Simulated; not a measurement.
According to the unnamed program at the PBE+D3(BJ) level (PAW), Rh in the fcc (Cu type) structure (Fm-3m) relaxes to a = 3.793 Å. Rh has 12 nearest neighbours from 2.68 Å (cuboctahedral).

Electronic character: metallic (no gap).

An equation-of-state fit gives a bulk modulus of 281 GPa.

Measured, for comparison: a (Å) 3.794 [static lattice; 0 K; as given in Daniel Mejia-Rodriguez, S. B. Trickey, Physical review. B. (2018), arXiv:1807.09216] against 3.793; B₀ (GPa) 271 [static lattice; 0 K; as given in H. Levämäki, M. P. J. Punkkinen, K. Kokko et al., Physical Review B (2014), arXiv:1402.3671] against 281. The calculation is for a static lattice.

The PBE+D3(BJ) relaxation kept the symmetry of its start. The run is not spin-polarised. The pairwise dispersion correction was not fitted to metals. Spin–orbit coupling is left out wherever it is not named.

Potentials: the later of the program's two PAW sets.
